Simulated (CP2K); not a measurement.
# A workflow on C6H14 (SMILES CCC(C)(C)C), part 2 of 2

CP2K 2026.2.

## (3) Vibrational wavenumbers at PM6 (run 2)

File molecule.xyz:

```xyz
20

C      7.097932     6.810390     7.139273
C      7.912389     8.078610     7.378420
C      7.975262     8.533392     8.862039
C      8.629489     7.445204     9.733495
C      6.563688     8.843658     9.394028
C      8.830580     9.817461     8.934797
H      6.055521     6.933437     7.454550
H      7.090473     6.544526     6.076345
H      7.509195     5.955772     7.688599
H      8.943672     7.924705     7.005741
H      7.493197     8.901558     6.767654
H      8.031548     6.528325     9.742239
H      9.626218     7.183718     9.365662
H      8.736468     7.775378    10.771124
H      5.933928     7.948412     9.402156
H      6.059901     9.594237     8.777591
H      6.599228     9.227504    10.418138
H      8.398410    10.623118     8.333887
H      8.907686    10.184494     9.963046
H      9.848835     9.644332     8.574300
```

File cp2k_ase.py:

```python
import numpy as np
from ase.io import read
from ase.calculators.cp2k import CP2K
from ase.vibrations import Vibrations
from ase.thermochemistry import IdealGasThermo

atoms = read("molecule.xyz")
atoms.set_cell([15.9, 16.7, 16.7])
atoms.center()
inp = """
&FORCE_EVAL
 METHOD QS
 &DFT
  &QS
   METHOD PM6
   EPS_DEFAULT 1.0E-10
   &SE
    &COULOMB
     CUTOFF [angstrom] 50
     RC_RANGE [angstrom] 0
    &END COULOMB
    &EXCHANGE
     CUTOFF [angstrom] 50
     RC_RANGE [angstrom] 0
    &END EXCHANGE
   &END SE
  &END QS
  &POISSON
   PERIODIC NONE
   POISSON_SOLVER ANALYTIC
  &END POISSON
  &SCF
   SCF_GUESS ATOMIC
   EPS_SCF 1.0E-08
   MAX_SCF 150
   &DIAGONALIZATION
    ALGORITHM STANDARD
   &END DIAGONALIZATION
   &MIXING
    METHOD DIRECT_P_MIXING
    ALPHA 0.4
   &END MIXING
  &END SCF
  &PRINT
   &MOMENTS
    PERIODIC F
    REFERENCE COM
    MAX_MOMENT 1
   &END MOMENTS
   &MULLIKEN OFF
   &END MULLIKEN
   &HIRSHFELD OFF
   &END HIRSHFELD
  &END PRINT
 &END DFT
 &SUBSYS
 &END SUBSYS
&END FORCE_EVAL
"""
cp2k = CP2K(command="cp2k.psmp -s", label="molecule", inp=inp, basis_set=None, basis_set_file=None, potential_file=None, pseudo_potential=None, xc=None, cutoff=None, max_scf=None, charge=None, uks=False,
            force_eval_method=None, print_level="LOW", poisson_solver=None, stress_tensor=False)
atoms.calc = cp2k
energy = atoms.get_potential_energy()
print(f"energy {energy:.6f} eV")
vib = Vibrations(atoms, delta=0.005)
vib.run()
vib.summary()
modes = vib.get_energies()[-54:]
thermo = IdealGasThermo(vib_energies=modes, potentialenergy=energy, atoms=atoms, geometry="nonlinear", symmetrynumber=1, spin=0, ignore_imag_modes=True)
thermo.get_gibbs_energy(temperature=200, pressure=101325.0)
```

Command:

```sh
$ OMP_NUM_THREADS=1 python cp2k_ase.py
```

What it wrote:

```text
energy -926.405234 eV
---------------------
  #    meV     cm^-1
---------------------
  0    0.4i      2.9i
  1    0.0i      0.0i
  2    0.0i      0.0i
  3    0.0       0.0
  4    0.5       3.9
  5    0.7       5.8
  6    7.6      61.7
  7   17.2     139.0
  8   18.7     150.5
  9   21.3     171.9
 10   22.8     184.2
 11   30.5     246.0
 12   39.9     321.6
 13   43.6     351.7
 14   53.7     433.1
 15   54.0     435.4
 16   62.3     502.2
 17  101.3     817.4
 18  104.5     842.7
 19  115.7     933.4
 20  117.9     951.2
 21  118.0     951.7
 22  118.5     956.1
 23  122.8     990.1
 24  123.2     994.0
 25  129.1    1041.4
 26  129.5    1044.3
 27  144.4    1164.5
 28  144.8    1167.7
 29  152.9    1233.5
 30  155.2    1251.8
 31  155.9    1257.5
 32  156.0    1258.0
 33  156.3    1260.9
 34  156.6    1263.1
 35  157.2    1268.2
 36  157.3    1268.4
 37  157.4    1269.8
 38  158.9    1281.7
 39  160.8    1296.6
 40  161.0    1298.7
 41  163.9    1322.1
 42  165.8    1336.9
 43  166.0    1338.7
 44  166.8    1345.4
 45  167.9    1354.0
 46  331.0    2669.3
 47  334.2    2695.6
 48  334.4    2697.3
 49  334.6    2698.8
 50  334.7    2699.4
 51  334.8    2700.7
 52  335.0    2701.8
 53  335.3    2704.0
 54  335.4    2705.3
 55  340.2    2743.5
 56  345.5    2786.9
 57  346.1    2791.6
 58  346.2    2792.2
 59  346.5    2794.7
---------------------
Zero-point energy: 4.646 eV
Enthalpy components at T = 200.00 K:
===============================
Enthalpy components at T = 200.00 K:
===============================
E_pot               -926.405 eV
E_ZPE                  4.646 eV
Cv_trans (0->T)        0.026 eV
Cv_rot (0->T)          0.026 eV
Cv_vib (0->T)          0.073 eV
-------------------------------
U                   -921.635 eV
===============================
(C_v -> C_p)           0.017 eV
-------------------------------
H                   -921.618 eV
===============================

Entropy components at T = 200.00 K and P = 101325.0 Pa:
=================================================
{"":15s}{"S":13s}     {"T*S:13s}
S_trans (1 bar)    0.0016182 eV/K        0.324 eV
S_rot              0.0011147 eV/K        0.223 eV
S_elec             0.0000000 eV/K        0.000 eV
S_vib              0.0006287 eV/K        0.126 eV
S (1 bar -> P)    -0.0000011 eV/K       -0.000 eV
-------------------------------------------------
S                  0.0033604 eV/K        0.672 eV
=================================================

Free energy components at T = 200.00 K and P = 101325.0 Pa:
=======================
    H       -921.618 eV
 -T*S         -0.672 eV
-----------------------
    G       -922.290 eV
=======================
```

molecule.out:

```text
CP2K| version string:                                       CP2K version 2026.2
 CP2K| Input file name                                              molecule.inp

 GLOBAL| Basis set file name                                           BASIS_SET
 GLOBAL| Potential file name                                           POTENTIAL
 GLOBAL| Coordinate file name                                      __STD_INPUT__
 GLOBAL| Method name                                                        CP2K
 GLOBAL| Project name                                                   molecule
 GLOBAL| Run type                                                   ENERGY_FORCE
 GLOBAL| FFT library                                                       FFTW3
 GLOBAL| Diagonalization library                                       ScaLAPACK
 GLOBAL| Global print level                                                  LOW
 GLOBAL| Total number of message passing processes                             1
 GLOBAL| Number of threads for this process                                    1
 GLOBAL| CPU model name                          Intel(R) Xeon(R) Platinum 8488C

 GENERATE|  Preliminary Number of Bonds generated:                             0
 GENERATE|  Achieved consistency in connectivity generation.

 *** WARNING in qs_kind_types.F:2264 :: Information provided in the input ***
 *** file regarding BASIS for KIND <C> will be ignored!                   ***

 *** WARNING in qs_kind_types.F:2264 :: Information provided in the input ***
 *** file regarding BASIS for KIND <H> will be ignored!                   ***

                                   2008 - 2015

 SEMIEMPIRICAL|                             Coulomb Integral cutoff/taper values
 SEMIEMPIRICAL| Cutoff [a.u.]                                             94.486
 SEMIEMPIRICAL| Taper  [a.u.]                                             94.486
 SEMIEMPIRICAL| Range  [a.u.]                                              0.000

 SEMIEMPIRICAL|                            Exchange Integral cutoff/taper values
 SEMIEMPIRICAL| Cutoff [a.u.]                                             94.486
 SEMIEMPIRICAL| Taper  [a.u.]                                             94.486
 SEMIEMPIRICAL| Range  [a.u.]                                              0.000

 TOTAL NUMBERS AND MAXIMUM NUMBERS

  Total number of            - Atomic kinds:                                   2
                             - Atoms:                                         20
                             - Shell sets:                                    26
                             - Shells:                                        26
                             - Primitive Cartesian functions:                156
                             - Cartesian basis functions:                     38
                             - Spherical basis functions:                     38

  Maximum angular momentum of the orbital basis functions:                     1

 SCF PARAMETERS         Density guess:                                    ATOMIC
                        --------------------------------------------------------
                        max_scf:                                             150
                        max_scf_history:                                       0
                        max_diis:                                              4
                        --------------------------------------------------------
                        eps_scf:                                        1.00E-08
                        eps_scf_history:                                0.00E+00
                        eps_diis:                                       1.00E-01
                        eps_eigval:                                     1.00E-05
                        --------------------------------------------------------
                        level_shift [a.u.]:                             0.000000
                        --------------------------------------------------------
                        Mixing method:                           DIRECT_P_MIXING
                        --------------------------------------------------------
                        No outer SCF

 Extrapolation method: initial_guess

 Number of electrons:                                                         38
 Number of occupied orbitals:                                                 19
 Number of molecular orbitals:                                                19

[... 5 lines left out ...]
  Step     Update method      Time    Convergence         Total energy    Change
[... 33 lines left out ...]
  Total energy [eV]:                                         -926.40523386165273
[... 4 lines left out ...]
 SE_DIPOLE| Dipole type                                             non-periodic
[... 1 line left out ...]
 SE_DIPOLE| Moment [Debye]          0.01328150       0.01049506      -0.03571526
[... 15 lines left out ...]
  Step     Update method      Time    Convergence         Total energy    Change
[... 34 lines left out ...]
  Total energy [eV]:                                         -926.40472669643339
[... 4 lines left out ...]
 SE_DIPOLE| Dipole type                                             non-periodic
[... 1 line left out ...]
 SE_DIPOLE| Moment [Debye]          0.00159174       0.01079483      -0.03615995
[... 15 lines left out ...]
  Step     Update method      Time    Convergence         Total energy    Change
[... 35 lines left out ...]
  Total energy [eV]:                                         -926.40471640521059
[... 4 lines left out ...]
 SE_DIPOLE| Dipole type                                             non-periodic
[... 1 line left out ...]
 SE_DIPOLE| Moment [Debye]          0.02494779       0.01021049      -0.03525983
[... 15 lines left out ...]
  Step     Update method      Time    Convergence         Total energy    Change
[... 38 lines left out ...]
  Total energy [eV]:                                         -926.40469998837989
[... 4 lines left out ...]
 SE_DIPOLE| Dipole type                                             non-periodic
[... 1 line left out ...]
 SE_DIPOLE| Moment [Debye]          0.01351002      -0.00139851      -0.03679949
[... 15 lines left out ...]
  Step     Update method      Time    Convergence         Total energy    Change
[... 26 lines left out ...]
  Total energy [eV]:                                         -926.40468967953223
[... 4 lines left out ...]
 SE_DIPOLE| Dipole type                                             non-periodic
[... 1 line left out ...]
 SE_DIPOLE| Moment [Debye]          0.01307443       0.02237688      -0.03461163
[... 15 lines left out ...]
  Step     Update method      Time    Convergence         Total energy    Change
[... 24 lines left out ...]
  *** SCF run converged in    22 steps ***

  Core-core repulsion energy [eV]:                           3742.28467098888314
  Core Hamiltonian energy [eV]:                             -1464.08042665580365
  Two-electron integral energy [eV]:                        -6409.21793886032719
  Electronic energy [eV]:                                   -4668.68939608596702

  Total energy [eV]:                                         -926.40472509708388

  Atomic reference energy [eV]:                               924.76082843904385
  Heat of formation [kcal/mol]:                               -37.90916051696623

 SE_DIPOLE| Dipole type                                             non-periodic
 SE_DIPOLE| Moment [a.u.]           0.00492902       0.00351741      -0.01945307
 SE_DIPOLE| Moment [Debye]          0.01252832       0.00894037      -0.04944476
 SE_DIPOLE| Derivative [a.u.]       0.00000000       0.00000000       0.00000000

 ENERGY| Total FORCE_EVAL ( QS ) energy [hartree]            -34.044748697110975

 Extrapolation method: ASPC

 Number of electrons:                                                         38
 Number of occupied orbitals:                                                 19
 Number of molecular orbitals:                                                19

 Number of orbital functions:                                                 38
 Number of independent orbital functions:                                     38

 SCF WAVEFUNCTION OPTIMIZATION

  Step     Update method      Time    Convergence         Total energy    Change
  ------------------------------------------------------------------------------
     1 P_Mix/Diag. 0.40E+00    0.0     0.01001585       -34.0442685253 -3.40E+01
     2 P_Mix/Diag. 0.40E+00    0.0     0.00739113       -34.0444112973 -1.43E-04
     3 DIIS/Diag.  0.12E-02    0.0     0.00837247       -34.0445190251 -1.08E-04
     4 DIIS/Diag.  0.28E-03    0.0     0.00033475       -34.0447488587 -2.30E-04
     5 DIIS/Diag.  0.47E-03    0.0     0.00022752       -34.0447481791  6.80E-07
     6 DIIS/Diag.  0.34E-03    0.0     0.00061871       -34.0447486773 -4.98E-07
     7 DIIS/Diag.  0.21E-05    0.0     0.00000733       -34.0447492505 -5.73E-07
     8 DIIS/Diag.  0.94E-06    0.0     0.00000354       -34.0447492506 -8.35E-11
     9 DIIS/Diag.  0.36E-06    0.0     0.00000196       -34.0447492506 -1.57E-11
    10 DIIS/Diag.  0.70E-07    0.0     0.00000017       -34.0447492506 -3.08E-12
    11 DIIS/Diag.  0.50E-07    0.0     0.00000006       -34.0447492506 -4.26E-14
    12 DIIS/Diag.  0.34E-07    0.0     0.00000006       -34.0447492506  1.42E-14
    13 DIIS/Diag.  0.29E-07    0.0     0.00000007       -34.0447492506 -1.14E-13
    14 DIIS/Diag.  0.26E-07    0.0     0.00000004       -34.0447492506 -1.28E-13
    15 DIIS/Diag.  0.19E-07    0.0     0.00000001       -34.0447492506  1.99E-13
    16 DIIS/Diag.  0.15E-07    0.0     9.9097E-09       -34.0447492506 -4.26E-14

  *** SCF run converged in    16 steps ***

  Core-core repulsion energy [eV]:                           3743.12123238227286
  Core Hamiltonian energy [eV]:                             -1464.06022503082454
  Two-electron integral energy [eV]:                        -6410.93149502140568
  Electronic energy [eV]:                                   -4669.52597254152715

  Total energy [eV]:                                         -926.40474015925429

  Atomic reference energy [eV]:                               924.76082843904385
  Heat of formation [kcal/mol]:                               -37.90950785889413

 SE_DIPOLE| Dipole type                                             non-periodic
 SE_DIPOLE| Moment [a.u.]           0.00552485       0.00474236      -0.00866395
 SE_DIPOLE| Moment [Debye]          0.01404276       0.01205388      -0.02202157
 SE_DIPOLE| Derivative [a.u.]       0.00000000       0.00000000       0.00000000

 ENERGY| Total FORCE_EVAL ( QS ) energy [hartree]            -34.044749250635647

 Extrapolation method: ASPC

 Number of electrons:                                                         38
 Number of occupied orbitals:                                                 19
 Number of molecular orbitals:                                                19

 Number of orbital functions:                                                 38
 Number of independent orbital functions:                                     38

 SCF WAVEFUNCTION OPTIMIZATION

  Step     Update method      Time    Convergence         Total energy    Change
  ------------------------------------------------------------------------------
     1 P_Mix/Diag. 0.40E+00    0.0     0.01376066       -34.0442832073 -3.40E+01
     2 P_Mix/Diag. 0.40E+00    0.0     0.01013175       -34.0444198335 -1.37E-04
     3 DIIS/Diag.  0.14E-02    0.0     0.01144415       -34.0445233156 -1.03E-04
     4 DIIS/Diag.  0.40E-03    0.0     0.00056759       -34.0447472328 -2.24E-04
     5 DIIS/Diag.  0.66E-03    0.0     0.00037732       -34.0447461549  1.08E-06
     6 DIIS/Diag.  0.49E-03    0.0     0.00104935       -34.0447469320 -7.77E-07
     7 DIIS/Diag.  0.32E-05    0.0     0.00000384       -34.0447478501 -9.18E-07
     8 DIIS/Diag.  0.10E-05    0.0     0.00000266       -34.0447478502 -5.90E-11
     9 DIIS/Diag.  0.33E-06    0.0     0.
```

It took 11 s on 1 thread of Intel Xeon Platinum 8488C (Sapphire Rapids), shared host; peak memory 0.18 GiB.

## (4) Results

This closing draws on all 2 parts.

```
                                                          quantity             value
                               run 1, PM6: total energy at the end      -34.04477 Eh
                                         run 1, PM6: dipole moment            0.04 D
                                     run 1, PM6: heat of formation    -37.9 kcal/mol
                                          run 2, PM6: total energy      -34.04476 Eh
                            run 2, PM6: lowest harmonic wavenumber           62 cm⁻¹
                           run 2, PM6: highest harmonic wavenumber         2795 cm⁻¹
                                     run 2, PM6: zero-point energy      448.3 kJ/mol
run 2, PM6: ideal-gas entropy at 200 K (symmetry number 1 as used)  77.5 cal/(mol K)
```

What this shows: The optimisation (run 1, PM6) took 22 steps. The measured heat of formation at 298 K is -44.4 kcal/mol (CRC Handbook of Chemistry and Physics); the method is off by +6.5 kcal/mol. All 54 modes (run 2, PM6) are real, so the shape is a minimum at this level.
